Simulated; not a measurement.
# AlP₂H (triplet): PBE, r2SCAN, PBE0, B3LYP over vertical spin and charge gaps and displaced geometries, cc-pVDZ, part 2 of 3

Gaussian basis; cc-pVDZ, all electrons in the functionals. The steps go on from the part before.

### 13 r2SCAN, charge 1, quartet

The input, in.yaml:

```yaml
crystal:
  periodic: [false, false, false]
  atoms:
    - {symbol: Al, position_ang: [0.000000, -0.262630, 2.268004]}
    - {symbol: P, position_ang: [0.000000, 0.435657, -0.007922]}
    - {symbol: P, position_ang: [0.000000, -0.267170, -1.966206]}
    - {symbol: H, position_ang: [0.000000, 1.852797, -0.047687]}
basis:
  gaussian: {orbitals: cc-pVDZ}
total_charge: 1
magnetization: {spin_polarized: true, initial_magnetization: 3}
hamiltonian: {xc: {name: r2SCAN}}
```

Launch:

```console
dft run in.yaml --threads 1 --pin off --events-out ev --progress --plain --max-ram 2393MiB
```

Standard output, cut to the lines that bear on the results:

```text
Functional definition: r2SCAN
  name "r2SCAN"
  cite "Furness, Kaplan, Ning, Perdew & Sun, J. Phys. Chem. Lett. 11, 8208 (2020) doi:10.1021/acs.jpclett.0c02405"
  cite "Furness, Kaplan, Ning, Perdew & Sun, J. Phys. Chem. Lett. 11, 9248 (2020) doi:10.1021/acs.jpclett.0c03077"
  parent r2scan
[...]
611 factors; integrals over basis functions are off by at most 1.2e-3 eV
[...]
mean field -25178.22633751 eV, -925.2827514888 hartree, gradient 5.1e-5 eV, S^2 3.788163; 13 other end points of the search recorded, 0 dependent functions left out
reference -25178.22635104 eV, -925.2827519860 hartree; 23, 20 occupied and 36, 39 virtual orbitals, 611 factors
Total energy: -25178.22635104 eV, -925.2827519860 hartree
```

Run time: 29 s. Hardware: 1 thread of Arm Neoverse V2, shared host.

From the report: ⟨S²⟩ of the determinant 3.788 (pure quartet: 3.75).

From charge 0, triplet: +8.312 eV.

### 14 r2SCAN, displaced geometry v1

The input, in.yaml:

```yaml
crystal:
  periodic: [false, false, false]
  atoms:
    - {symbol: Al, position_ang: [-0.015323, -0.271717, 2.290630]}
    - {symbol: P, position_ang: [-0.016148, 0.410427, 0.003551]}
    - {symbol: P, position_ang: [0.031808, -0.233090, -1.997346]}
    - {symbol: H, position_ang: [-0.071030, 1.824060, -0.049025]}
basis:
  gaussian: {orbitals: cc-pVDZ}
magnetization: {spin_polarized: true, initial_magnetization: 2}
hamiltonian: {xc: {name: r2SCAN}}
output: {forces: true}
```

Same command.

Standard output:

```text
Functional definition: r2SCAN
  name "r2SCAN"
  cite "Furness, Kaplan, Ning, Perdew & Sun, J. Phys. Chem. Lett. 11, 8208 (2020) doi:10.1021/acs.jpclett.0c02405"
  cite "Furness, Kaplan, Ning, Perdew & Sun, J. Phys. Chem. Lett. 11, 9248 (2020) doi:10.1021/acs.jpclett.0c03077"
  parent r2scan
  parameter k0 = 0.174
  parameter k1 = 0.065
  parameter a1 = 4.9479
  exchange = r2scan_x(k0 = k0, k1 = k1, a1 = a1)
  correlation = r2scan_c
611 factors; integrals over basis functions are off by at most 1.3e-3 eV
mean field evaluation 1: about -25184.3690 eV, gradient 1.4e1 eV
mean field evaluation 2: about -25143.3167 eV, gradient 5.9e1 eV
mean field evaluation 4: about -25185.9624 eV, gradient 8.1e0 eV
mean field evaluation 8: about -25186.5434 eV, gradient 9.6e-2 eV
mean field evaluation 16: about -25186.5435 eV, gradient 1.4e-3 eV
mean field evaluation 32: about -25185.2210 eV, gradient 1.1e0 eV
mean field -25186.54353322 eV, -925.5884027934 hartree, gradient 5.2e-5 eV, S^2 2.018854; 3 other end points of the search recorded, 0 dependent functions left out
the calculation of the forces begins
reference -25186.54354528 eV, -925.5884032367 hartree; 23, 21 occupied and 36, 38 virtual orbitals, 611 factors
Total energy: -25186.54354528 eV, -925.5884032367 hartree
Atom 0 at    -0.015323    -0.271717     2.290630 Å, force    -0.000741    -0.033246     0.180346 eV/Å
Atom 1 at    -0.016148     0.410427     0.003551 Å, force     0.011771    -0.260260    -0.137212 eV/Å
Atom 2 at     0.031808    -0.233090    -1.997346 Å, force     0.003954    -0.068886    -0.110222 eV/Å
Atom 3 at    -0.071030     1.824060    -0.049025 Å, force    -0.014983     0.362392     0.067088 eV/Å
Dipole moment:    -0.007003     0.082200     0.332966 e Å
```

Wall time 13 s (1 thread of Arm Neoverse V2, shared host).

From the report: ⟨S²⟩ of the determinant 2.019 (pure triplet: 2.00).

From charge 0, triplet: -0.006 eV.

### 15 r2SCAN, displaced geometry v2

The input, in.yaml:

```yaml
crystal:
  periodic: [false, false, false]
  atoms:
    - {symbol: Al, position_ang: [0.087233, -0.256343, 2.262593]}
    - {symbol: P, position_ang: [-0.077641, 0.450318, -0.001739]}
    - {symbol: P, position_ang: [-0.001020, -0.284933, -1.968203]}
    - {symbol: H, position_ang: [0.082088, 1.779765, -0.031470]}
basis:
  gaussian: {orbitals: cc-pVDZ}
magnetization: {spin_polarized: true, initial_magnetization: 2}
hamiltonian: {xc: {name: r2SCAN}}
```

Launched as before.

Standard output, cut to the lines that bear on the results:

```text
Functional definition: r2SCAN
  name "r2SCAN"
  cite "Furness, Kaplan, Ning, Perdew & Sun, J. Phys. Chem. Lett. 11, 8208 (2020) doi:10.1021/acs.jpclett.0c02405"
  cite "Furness, Kaplan, Ning, Perdew & Sun, J. Phys. Chem. Lett. 11, 9248 (2020) doi:10.1021/acs.jpclett.0c03077"
  parent r2scan
[...]
610 factors; integrals over basis functions are off by at most 1.0e-3 eV
[...]
mean field -25186.44359352 eV, -925.5847300772 hartree, gradient 3.7e-5 eV, S^2 2.018220; 3 other end points of the search recorded, 0 dependent functions left out
reference -25186.44360550 eV, -925.5847305174 hartree; 23, 21 occupied and 36, 38 virtual orbitals, 610 factors
Total energy: -25186.44360550 eV, -925.5847305174 hartree
```

Wall time 8.5 s (1 thread of Arm Neoverse V2, shared host).

From the report: ⟨S²⟩ of the determinant 2.018 (pure triplet: 2.00).

From charge 0, triplet: +0.094 eV.

### 16 PBE0, charge 0, triplet

The input, in.yaml:

```yaml
crystal:
  periodic: [false, false, false]
  atoms:
    - {symbol: Al, position_ang: [0.000000, -0.262630, 2.268004]}
    - {symbol: P, position_ang: [0.000000, 0.435657, -0.007922]}
    - {symbol: P, position_ang: [0.000000, -0.267170, -1.966206]}
    - {symbol: H, position_ang: [0.000000, 1.852797, -0.047687]}
basis:
  gaussian: {orbitals: cc-pVDZ}
magnetization: {spin_polarized: true, initial_magnetization: 2}
hamiltonian: {xc: {name: PBE0}}
output: {orbitals: {seedname: orbitals}}
```

Same command.

Standard output, cut to the lines that bear on the results:

```text
Functional definition: PBE0
  name "PBE0"
  cite "Adamo & Barone, J. Chem. Phys. 110, 6158 (1999) doi:10.1063/1.478522"
  cite "Perdew, Burke & Ernzerhof, Phys. Rev. Lett. 77, 3865 (1996) doi:10.1103/PhysRevLett.77.3865"
  parent pbe
[...]
611 factors; integrals over basis functions are off by at most 1.2e-3 eV
[...]
mean field -25178.66409925 eV, -925.2988389360 hartree, gradient 5.4e-5 eV, S^2 2.015878; 2 other end points of the search recorded, 0 dependent functions left out
reference -25178.66412494 eV, -925.2988398799 hartree; 23, 21 occupied and 36, 38 virtual orbitals, 611 factors
Total energy: -25178.66412494 eV, -925.2988398799 hartree
```

Wall time 4.4 s (1 thread of Arm Neoverse V2, shared host).

From the report: ⟨S²⟩ of the determinant 2.016 (pure triplet: 2.00).

### 17 PBE0, charge 0, singlet

Changes to in.yaml since step 16:

```diff
@@ -9,4 +9,4 @@
   gaussian: {orbitals: cc-pVDZ}
-magnetization: {spin_polarized: true, initial_magnetization: 2}
+magnetization: {spin_polarized: true, initial_magnetization: 0}
 hamiltonian: {xc: {name: PBE0}}
-output: {orbitals: {seedname: orbitals}}
+output: {forces: true, orbitals: {seedname: orbitals}}
```

Launched as before.

Standard output:

```text
Functional definition: PBE0
  name "PBE0"
  cite "Adamo & Barone, J. Chem. Phys. 110, 6158 (1999) doi:10.1063/1.478522"
  cite "Perdew, Burke & Ernzerhof, Phys. Rev. Lett. 77, 3865 (1996) doi:10.1103/PhysRevLett.77.3865"
  parent pbe
  parameter a = 0.25
  parameter kappa = 0.804
  parameter beta = 0.06672455060314922
  exchange = (1 - a)*pbe_x(kappa = kappa, mu = beta*pi^2/3) + a*exact_x
  correlation = pbe_c(beta = beta)
611 factors; integrals over basis functions are off by at most 1.2e-3 eV
mean field evaluation 1: about -25177.2181 eV, gradient 1.0e1 eV
mean field evaluation 2: about -25151.7734 eV, gradient 4.4e1 eV
mean field evaluation 4: about -25178.2190 eV, gradient 2.7e0 eV
mean field evaluation 8: about -25178.3536 eV, gradient 9.3e-2 eV
mean field evaluation 16: about -25178.3537 eV, gradient 2.0e-4 eV
mean field evaluation 32: about -25178.5698 eV, gradient 1.9e-5 eV
mean field evaluation 64: about -25178.4301 eV, gradient 5.8e-5 eV
mean field -25178.56984714 eV, -925.2953752347 hartree, gradient 6.6e-7 eV, S^2 0.766403; 9 other end points of the search recorded, 0 dependent functions left out
the calculation of the forces begins
reference -25178.56987142 eV, -925.2953761271 hartree; 22, 22 occupied and 37, 37 virtual orbitals, 611 factors
Total energy: -25178.56987142 eV, -925.2953761271 hartree
Atom 0 at     0.000000    -0.262630     2.268004 Å, force     0.000000    -0.158653     0.315227 eV/Å
Atom 1 at     0.000000     0.435657    -0.007922 Å, force     0.000000    -0.140304    -0.844007 eV/Å
Atom 2 at     0.000000    -0.267170    -1.966206 Å, force    -0.000000    -0.111954     0.324261 eV/Å
Atom 3 at     0.000000     1.852797    -0.047687 Å, force    -0.000000     0.410910     0.204520 eV/Å
Dipole moment:     0.000000     0.080371     0.548637 e Å
```

Wall time 18 s (1 thread of Arm Neoverse V2, shared host).

From the report: ⟨S²⟩ of the determinant 0.766 (pure singlet: 0.00). The determinant is far from a pure spin state, so its energy mixes those of several spin states (harmless only where they are near-degenerate, as at dissociation).

From charge 0, triplet: +0.094 eV.

### 18 PBE0, charge 0, quintet

Changes to in.yaml since step 17:

```diff
@@ -9,4 +9,4 @@
   gaussian: {orbitals: cc-pVDZ}
-magnetization: {spin_polarized: true, initial_magnetization: 0}
+magnetization: {spin_polarized: true, initial_magnetization: 4}
 hamiltonian: {xc: {name: PBE0}}
-output: {forces: true, orbitals: {seedname: orbitals}}
+output: {orbitals: {seedname: orbitals}}
```

Same command.

Standard output, cut to the lines that bear on the results:

```text
Functional definition: PBE0
  name "PBE0"
  cite "Adamo & Barone, J. Chem. Phys. 110, 6158 (1999) doi:10.1063/1.478522"
  cite "Perdew, Burke & Ernzerhof, Phys. Rev. Lett. 77, 3865 (1996) doi:10.1103/PhysRevLett.77.3865"
  parent pbe
[...]
611 factors; integrals over basis functions are off by at most 1.2e-3 eV
[...]
mean field -25176.63955468 eV, -925.2244382952 hartree, gradient 1.0e-5 eV, S^2 6.021461; 3 other end points of the search recorded, 0 dependent functions left out
reference -25176.63958222 eV, -925.2244393073 hartree; 24, 20 occupied and 35, 39 virtual orbitals, 611 factors
Total energy: -25176.63958222 eV, -925.2244393073 hartree
```

Run time: 3.8 s. Hardware: 1 thread of Arm Neoverse V2, shared host.

From the report: ⟨S²⟩ of the determinant 6.021 (pure quintet: 6.00).

From charge 0, triplet: +2.025 eV.

### 19 PBE0, charge 1, doublet

Changes to in.yaml since step 18:

```diff
@@ -9,4 +9,5 @@
   gaussian: {orbitals: cc-pVDZ}
-magnetization: {spin_polarized: true, initial_magnetization: 4}
+total_charge: 1
+magnetization: {spin_polarized: true, initial_magnetization: 1}
 hamiltonian: {xc: {name: PBE0}}
-output: {orbitals: {seedname: orbitals}}
+output: {forces: true, orbitals: {seedname: orbitals}}
```

Launched as before.

Standard output:

```text
Functional definition: PBE0
  name "PBE0"
  cite "Adamo & Barone, J. Chem. Phys. 110, 6158 (1999) doi:10.1063/1.478522"
  cite "Perdew, Burke & Ernzerhof, Phys. Rev. Lett. 77, 3865 (1996) doi:10.1103/PhysRevLett.77.3865"
  parent pbe
  parameter a = 0.25
  parameter kappa = 0.804
  parameter beta = 0.06672455060314922
  exchange = (1 - a)*pbe_x(kappa = kappa, mu = beta*pi^2/3) + a*exact_x
  correlation = pbe_c(beta = beta)
611 factors; integrals over basis functions are off by at most 1.2e-3 eV
mean field evaluation 1: about -25165.4218 eV, gradient 2.2e1 eV
mean field evaluation 2: about -25107.4372 eV, gradient 7.4e1 eV
mean field evaluation 4: about -25169.2757 eV, gradient 1.5e1 eV
mean field evaluation 8: about -25171.4470 eV, gradient 4.2e-1 eV
mean field evaluation 16: about -25171.5340 eV, gradient 4.5e-2 eV
mean field evaluation 32: about -25171.5342 eV, gradient 5.7e-5 eV
mean field -25171.53417854 eV, -925.0368191825 hartree, gradient 2.6e-5 eV, S^2 0.831504; 3 other end points of the search recorded, 0 dependent functions left out
the calculation of the forces begins
reference -25171.53420352 eV, -925.0368201007 hartree; 22, 21 occupied and 37, 38 virtual orbitals, 611 factors
Total energy: -25171.53420352 eV, -925.0368201007 hartree
Atom 0 at     0.000000    -0.262630     2.268004 Å, force    -0.000000    -0.647023     2.024983 eV/Å
Atom 1 at     0.000000     0.435657    -0.007922 Å, force     0.000000    -0.070505    -2.943948 eV/Å
Atom 2 at     0.000000    -0.267170    -1.966206 Å, force    -0.000000     0.361487     0.982521 eV/Å
Atom 3 at     0.000000     1.852797    -0.047687 Å, force    -0.000000     0.356040    -0.063556 eV/Å
Dipole moment:    -0.000000     0.027210     0.453022 e Å
```

Run time: 6.5 s. Hardware: 1 thread of Arm Neoverse V2, shared host.

From the report: ⟨S²⟩ of the determinant 0.832 (pure doublet: 0.75).

From charge 0, triplet: +7.130 eV.

### 20 PBE0, charge 1, quartet

Changes to in.yaml since step 19:

```diff
@@ -10,4 +10,4 @@
 total_charge: 1
-magnetization: {spin_polarized: true, initial_magnetization: 1}
+magnetization: {spin_polarized: true, initial_magnetization: 3}
 hamiltonian: {xc: {name: PBE0}}
-output: {forces: true, orbitals: {seedname: orbitals}}
+output: {orbitals: {seedname: orbitals}}
```

The command is unchanged.

Standard output, cut to the lines that bear on the results:

```text
Functional definition: PBE0
  name "PBE0"
  cite "Adamo & Barone, J. Chem. Phys. 110, 6158 (1999) doi:10.1063/1.478522"
  cite "Perdew, Burke & Ernzerhof, Phys. Rev. Lett. 77, 3865 (1996) doi:10.1103/PhysRevLett.77.3865"
  parent pbe
[...]
611 factors; integrals over basis functions are off by at most 1.2e-3 eV
[...]
mean field -25170.22469485 eV, -924.9886965446 hartree, gradient 6.2e-6 eV, S^2 3.787153; 3 other end points of the search recorded, 0 dependent functions left out
reference -25170.22472339 eV, -924.9886975933 hartree; 23, 20 occupied and 36, 39 virtual orbitals, 611 factors
Total energy: -25170.22472339 eV, -924.9886975933 hartree
```

It took 5 s on 1 thread of Arm Neoverse V2, shared host.

From the report: ⟨S²⟩ of the determinant 3.787 (pure quartet: 3.75).

From charge 0, triplet: +8.439 eV.

### 21 PBE0, displaced geometry v1

The input, in.yaml:

```yaml
crystal:
  periodic: [false, false, false]
  atoms:
    - {symbol: Al, position_ang: [-0.015323, -0.271717, 2.290630]}
    - {symbol: P, position_ang: [-0.016148, 0.410427, 0.003551]}
    - {symbol: P, position_ang: [0.031808, -0.233090, -1.997346]}
    - {symbol: H, position_ang: [-0.071030, 1.824060, -0.049025]}
basis:
  gaussian: {orbitals: cc-pVDZ}
magnetization: {spin_polarized: true, initial_magnetization: 2}
hamiltonian: {xc: {name: PBE0}}
output: {forces: true, orbitals: {seedname: orbitals}}
```

The command is unchanged.

Standard output:

```text
Functional definition: PBE0
  name "PBE0"
  cite "Adamo & Barone, J. Chem. Phys. 110, 6158 (1999) doi:10.1063/1.478522"
  cite "Perdew, Burke & Ernzerhof, Phys. Rev. Lett. 77, 3865 (1996) doi:10.1103/PhysRevLett.77.3865"
  parent pbe
  parameter a = 0.25
  parameter kappa = 0.804
  parameter beta = 0.06672455060314922
  exchange = (1 - a)*pbe_x(kappa = kappa, mu = beta*pi^2/3) + a*exact_x
  correlation = pbe_c(beta = beta)
611 factors; integrals over basis functions are off by at most 1.3e-3 eV
mean field evaluation 1: about -25176.9253 eV, gradient 1.2e1 eV
mean field evaluation 2: about -25172.4699 eV, gradient 2.4e1 eV
mean field evaluation 4: about -25178.5386 eV, gradient 2.5e0 eV
mean field evaluation 8: about -25178.6690 eV, gradient 1.5e-1 eV
mean field evaluation 16: about -25178.6694 eV, gradient 2.1e-3 eV
mean field evaluation 32: about -25178.5068 eV, gradient 1.2e0 eV
mean field -25178.66941423 eV, -925.2990342577 hartree, gradient 2.1e-5 eV, S^2 2.016033; 2 other end points of the search recorded, 0 dependent functions left out
the calculation of the forces begins
reference -25178.66943994 eV, -925.2990352027 hartree; 23, 21 occupied and 36, 38 virtual orbitals, 611 factors
Total energy: -25178.66943994 eV, -925.2990352027 hartree
Atom 0 at    -0.015323    -0.271717     2.290630 Å, force     0.000142    -0.036352     0.113238 eV/Å
Atom 1 at    -0.016148     0.410427     0.003551 Å, force     0.008101    -0.199822    -0.022845 eV/Å
Atom 2 at     0.031808    -0.233090    -1.997346 Å, force     0.005126    -0.090465    -0.138894 eV/Å
Atom 3 at    -0.071030     1.824060    -0.049025 Å, force    -0.013369     0.326639     0.048501 eV/Å
Dipole moment:    -0.006621     0.062335     0.367937 e Å
```

Run time: 4.7 s. Hardware: 1 thread of Arm Neoverse V2, shared host.

From the report: ⟨S²⟩ of the determinant 2.016 (pure triplet: 2.00).

From charge 0, triplet: -0.005 eV.

### 22 PBE0, displaced geometry v2

The input, in.yaml:

```yaml
crystal:
  periodic: [false, false, false]
  atoms:
    - {symbol: Al, position_ang: [0.087233, -0.256343, 2.262593]}
    - {symbol: P, position_ang: [-0.077641, 0.450318, -0.001739]}
    - {symbol: P, position_ang: [-0.001020, -0.284933, -1.968203]}
    - {symbol: H, position_ang: [0.082088, 1.779765, -0.031470]}
basis:
  gaussian: {orbitals: cc-pVDZ}
magnetization: {spin_polarized: true, initial_magnetization: 2}
hamiltonian: {xc: {name: PBE0}}
output: {orbitals: {seedname: orbitals}}
```

Same command.

Standard output, cut to the lines that bear on the results:

```text
Functional definition: PBE0
  name "PBE0"
  cite "Adamo & Barone, J. Chem. Phys. 110, 6158 (1999) doi:10.1063/1.478522"
  cite "Perdew, Burke & Ernzerhof, Phys. Rev. Lett. 77, 3865 (1996) doi:10.1103/PhysRevLett.77.3865"
  parent pbe
[...]
610 factors; integrals over basis functions are off by at most 1.0e-3 eV
[...]
mean field -25178.57442782 eV, -925.2955435716 hartree, gradient 5.4e-5 eV, S^2 2.015420; 2 other end points of the search recorded, 0 dependent functions left out
reference -25178.57445345 eV, -925.2955445137 hartree; 23, 21 occupied and 36, 38 virtual orbitals, 610 factors
Total energy: -25178.57445345 eV, -925.2955445137 hartree
```

Run time: 4.6 s. Hardware: 1 thread of Arm Neoverse V2, shared host.

From the report: ⟨S²⟩ of the determinant 2.015 (pure triplet: 2.00).

From charge 0, triplet: +0.090 eV.

[end of part 2 of 3]
